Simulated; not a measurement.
With r²SCAN in a plane-wave PAW code, MgBr₂ in the CdI2 type structure (P-3m1) relaxes to a = 3.852 Å, c = 6.528 Å. Mg has 6 nearest neighbours from 2.68 Å (octahedral); Br has 3 nearest neighbours from 2.68 Å (trigonal pyramidal). Against the elements it lies at -1.72 eV/atom, with no fitted shifts.

The Kohn–Sham gap is 5.27 eV (smallest direct gap 5.27 eV). The valence maximum lies on the K–Γ line, 89 % of the way from K and the conduction minimum at Γ.

Measured, for comparison: ΔH_f (eV/atom) -1.81 [room temperature; 298 K; as given in Amanda Wang, Ryan Kingsbury, Matthew McDermott et al., Scientific Reports (2021), doi:10.1038/s41598-021-94550-5] against -1.72. The calculation is for a static lattice.

The workflow started from a Materials Project entry (that database holds measured and hypothetical structures alike); the Crystallography Open Database files this formula in space group No. 164, but the cells were not matched. Whether it is the stable phase at ambient conditions was not checked. Symmetry was held in the r²SCAN relaxation; whether a distortion lowers the energy is not shown. A crystal of weakly bound layers computed without a dispersion correction: the cell and the soft elastic constants depend strongly on that. The references are the lowest solids computed at this level, not always the standard phases. Spin–orbit coupling is left out wherever it is not named.

Potentials: the later of the program's two PAW sets.
